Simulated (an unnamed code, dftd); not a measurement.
System: COS, charge 0, singlet. COS (SMILES O=C=S).
B3LYP-D3(BJ)/def2-TZVP minimum from the unnamed code:
```xyz
3

O      0.0000     0.0000    -1.6805
C      0.0000     0.0000    -0.5250
S      0.0000     0.0000     1.0371
```
Charge 0, spin multiplicity 1.

Quantity: enthalpy of formation at 298 K (by atomisation, with harmonic B3LYP-D3(BJ) thermal terms and the atoms' measured values of the G2/97 table; no spin-orbit terms), in kJ/mol. UHF or UKS for unpaired electrons; spin-orbit terms are left out. Correlated methods leave the cores frozen. Rows without X2C or -DK are non-relativistic. CBS(X,Y): correlation extrapolated as X^-3, Hartree-Fock from the larger set (Q,5: extrapolated as (X+1)exp(-9√X)). A bracket is a step between two methods taken in the basis named. Functionals run without relativity, which enters their misses. Double hybrids freeze cores in their MP2 part. 'core' is core correlation in cc-pwCVTZ (1s frozen past Ne), 'X2C' scalar relativity in cc-pVTZ-DK, both at CCSD(T).

Measured: -33.1 kcal/mol, -138.5 kJ/mol (G2/97 table in ASE (Curtiss et al.)); atomic spin-orbit terms, which the calculations lack, would raise the computed values.

| level | program | enthalpy of formation at 298 K (kJ/mol) | error against that value |
|---|---|---|---|
| PBE-D3(BJ)/def2-TZVPD | unnamed code + dftd3 | -250.5 | -112.0 |
| PBE/def2-TZVPD | unnamed code | -246.2 | -107.7 |
| B2PLYP-D4/def2-TZVPD | unnamed code + dftd4 | -146.2 | -7.7 |
| CCSD/cc-pV(T+d)Z | unnamed code | -31.8 | 106.7 |
| CCSD/CBS(cc-pV(Q+d)Z,cc-pV(5+d)Z) | unnamed code | -79.4 | 59.1 |
| CCSD(T)/cc-pV(5+d)Z | unnamed code | -130.0 | 8.5 |
| CCSD(T)/CBS(cc-pV(Q+d)Z,cc-pV(5+d)Z) | unnamed code | -140.8 | -2.3 |
| CCSDT(Q)/cc-pV(T+d)Z | unnamed code | -90.9 | 47.6 |
| CCSDTQ/cc-pV(D+d)Z | unnamed code | -19.0 | 119.5 |
| CCSD(T)/CBS(cc-pV(Q+d)Z,cc-pV(5+d)Z) + [CCSDT(Q) - CCSD(T)]/cc-pV(T+d)Z + core + X2C | unnamed code | -148.4 | -9.9 |
| CCSD(T)/CBS(cc-pV(Q+d)Z,cc-pV(5+d)Z) + [CCSDT(Q) - CCSD(T)]/cc-pV(T+d)Z + [CCSDTQ - CCSDT(Q)]/cc-pV(D+d)Z + core + X2C | unnamed code | -147.7 | -9.2 |
